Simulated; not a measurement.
# One shape, several levels: C2 (SMILES [C]#[C])

We compute a comparison of 4 runs (revPBE/3-21G, wB97X/3-21G, MP2/3-21G, UMP2/6-31G) of C2. 

The calculation is run with an electronic-structure code.

67 further runs of the same task are left out: 28 that didn't finish, 39 set aside as unsound or not needed.

**What is known from experiment.**

Q: What is the electron affinity?
A: Photoelectron imaging of mass-selected C$_2^-$ at 355 nm gives an adiabatic value of $3.2727 \pm 0.0004$ eV, from a fitted band origin [1]. Zero-point energy raises it by roughly 0.005 eV over the difference between the potential minima, well beyond the error bar.

Q: How far above the ground state is the first excited state?
A: The $a\,^3\Pi_u$ term energy $T_e$ is $718.318 \pm 0.001$ cm$^{-1}$, quoted from flame-emission work and used to calibrate the electron affinity [1].

Q: What is the vibrational frequency?
A: The harmonic constant $\omega_e$ of the ground state, quoted from earlier work, is $1854.5 \pm 0.8$ cm$^{-1}$ [1].

Q: How strong is the bond?
A: A measured dissociation energy of 602 kJ/mol is quoted [1]. Counted from the lowest vibrational level, a dissociation energy is about 11 kJ/mol smaller than the well depth.

Q: Where does C$_2$ absorb in the ultraviolet?
A: In neon ice at 6.5 K, the 0–0 transition from the ground state to the $D\,^1\Sigma_u^+$ state (Mulliken system) appears at 232.2 nm [3]. In solid argon, a band assigned to C$_2$ from earlier literature lies at 238.5 nm [2]. The different hosts probably account for the gap.

Sources

[1] "The dicarbon bonding puzzle viewed with photoelectron imaging" (2019, doi:10.1038/s41467-019-13039-y)
[2] "Laboratory experiments on the low temperature formation of carbonaceous grains in the ISM" (2017, arXiv:1710.08445)
[3] "Separate silicate and carbonaceous solids formed from mixed atomic and molecular species diffusing in neon ice" (2020, arXiv:2002.10728)

The runs below aren't set against these values.

## Step 1: Starting point

C2 has 2 atoms, charge 0, and is taken as a singlet. As SMILES, `[C]#[C]`. The C2–C1 distance was set to 2.322 Å, away from the relaxed value.

## Step 2: A single-point energy at revPBE/3-21G (run 1)

The input, molecule.yaml:

```yaml
crystal:
  periodic: [false, false, false]
  atoms:
    - {symbol: C, position_ang: [0.000000, 0.000000, -1.160740]}
    - {symbol: C, position_ang: [0.000000, 0.000000, 1.160760]}
basis:
  gaussian: {orbitals: 3-21G.json}
accuracy: high
hamiltonian: {xc: {name: revPBE}}
```

The basis set 3-21G is read from a file made from the Basis Set Exchange's data (not shown).

Started as:

```console
dft run molecule.yaml --threads 1 --pin off --max-ram 2610MiB --events-out events.jsonl --progress --plain --runs-dir runs
```

Log:

```text
Warning: RAYON_NUM_THREADS=1 ignored (pool sized by the plan → 1); use --threads N
Functional definition: revPBE
  name "revPBE"
  parameter kappa = 1.245
  parameter beta = 0.06672455060314922
  exchange = pbe_x(kappa = kappa, mu = beta*pi^2/3)
  correlation = pbe_c(beta = beta)
384 factors; integrals over basis functions are off by at most 2.8e-9 eV
mean field evaluation 1: about -2048.4293 eV, gradient 4.3e0 eV
mean field evaluation 2: about -2048.4766 eV, gradient 1.9e0 eV
mean field evaluation 4: about -2048.4877 eV, gradient 8.7e-2 eV
mean field evaluation 8: about -2048.4925 eV, gradient 4.0e-1 eV
mean field evaluation 16: about -2048.4927 eV, gradient 2.8e-1 eV
mean field evaluation 32: about -2048.4911 eV, gradient 1.1e-5 eV
mean field -2048.49114170 eV, -75.2806609404 hartree, gradient 4.9e-9 eV, S^2 0.000000; 1 other end points of the search recorded, 0 dependent functions left out
reference -2048.49114340 eV, -75.2806610027 hartree; 6, 6 occupied and 12, 12 virtual orbitals, 384 factors
Total energy: -2048.49114340 eV, -75.2806610027 hartree
```

Wall time 0.64 s (1 thread of Arm Neoverse V1, shared host).

## Step 3: The energy at wB97X/3-21G (run 2)

The input, input.yaml:

```yaml
crystal:
  periodic: [false, false, false]
  atoms:
    - symbol: C
      position_ang: [0.000000, 0.000000, -1.160740]
    - symbol: C
      position_ang: [0.000000, 0.000000, 1.160760]
basis:
  gaussian:
    orbitals: 3-21G.json
hamiltonian:
  xc: {name: wB97X}
accuracy: high
```

The basis set 3-21G is read from a file made from the Basis Set Exchange's data (not shown).

Started as:

```console
dft run input.yaml --threads 1 --pin off --max-ram 2610MiB --events-out events.jsonl --progress --plain --runs-dir runs
```

Log, shortened:

```text
Warning: RAYON_NUM_THREADS=1 ignored (pool sized by the plan → 1); use --threads N
Functional definition: wB97X
  name "wB97X"
[...]
      + exact_x_lr(omega)
[...]
      + integral(e_c_pw_opposite_spin*poly(b97_u_opposite, 1, cos1, cos2, cos3, cos4))
384 factors; integrals over basis functions are off by at most 2.8e-9 eV
145 factors; integrals over basis functions are off by at most 2.2e-9 eV
[...]
mean field -2046.76376947 eV, -75.2171811818 hartree, gradient 3.2e-9 eV, S^2 0.000000; 2 other end points of the search recorded, 0 dependent functions left out
reference -2046.76376827 eV, -75.2171811377 hartree; 6, 6 occupied and 12, 12 virtual orbitals, 384 factors
Total energy: -2046.76376827 eV, -75.2171811377 hartree
```

It took 1.9 s on 1 thread of Arm Neoverse V1, shared host; peak memory 0.13 GiB.

Run 3 isn't shown in full; the table further down has it.

## Step 4: A single-point energy at UMP2/6-31G (run 4)

The input, molecule.yaml:

```yaml
crystal:
  periodic: [false, false, false]
  atoms:
    - symbol: C
      position_ang: [0.000000, 0.000000, -1.160740]
    - symbol: C
      position_ang: [0.000000, 0.000000, 1.160760]
basis:
  gaussian:
    orbitals: 6-31G
correlation:
  method: mp2
  frozen_orbitals: {C: 1}
accuracy: high
magnetization:
  spin_polarized: true
  initial_magnetization: 0
total_charge: 0
```

Started as:

```console
dft run molecule.yaml --threads 1 --pin off --max-ram 2610MiB --events-out events.jsonl --progress --plain --runs-dir runs
```

Log, shortened:

```text
Warning: RAYON_NUM_THREADS=1 ignored (pool sized by the plan → 1); use --threads N
Functional definition: HF
  name "HF"
[...]
421 factors; integrals over basis functions are off by at most 3.4e-9 eV
[...]
mean field -2050.51659535 eV, -75.3550949889 hartree, gradient 1.5e-8 eV, S^2 2.012256; 25 other end points of the search recorded, 0 dependent functions left out
2 core orbitals not correlated: weight in the atoms' cores, before any rotation towards them, 1.000 or more for the frozen orbitals, at most 0.000 for the correlated occupied ones
reference -2050.51659535 eV, -75.3550949889 hartree; 4, 4 occupied and 12, 12 virtual orbitals, 421 factors
second order -1.41018532 eV of doubles, -0.00000000 eV of singles
Total energy: -2051.92678066 eV, -75.4069183435 hartree
```

Wall time 0.7 s (1 thread of Arm Neoverse V1, shared host).

## Step 5: The series

```csv
run,level,frozen core orbitals,energy (Eh),wall time
1,revPBE/3-21G,–,-75.280661,0.64 s
2,wB97X/3-21G,–,-75.217181,1.9 s
3,MP2/3-21G,2,-74.911257,0.24 s
4,UMP2/6-31G,2,-75.406918,0.7 s
```

## Step 6: Summary of results

| quantity | value |
| --- | --- |
| run 4: total energy | -75.40692 Eh |
| run 4: correlation energy (2 core orbitals frozen) | -51.8 mEh |
| run 4: ⟨S²⟩ of the reference determinant | 2.012 |

**Reading.** Totals of different functionals can't be ranked against each other. In run 3 the log says that unrestricted orbitals would lower the reference, so the values rest on an unstable closed-shell determinant (other closed-shell runs at this shape may share the fault). Spin contamination of the reference: run 4 ⟨S²⟩ = 2.01. Where it is this large, the reference is a mixture of spin states, and values that rest on it are in doubt. All runs together took 3.5 s, the longest 1.9 s.
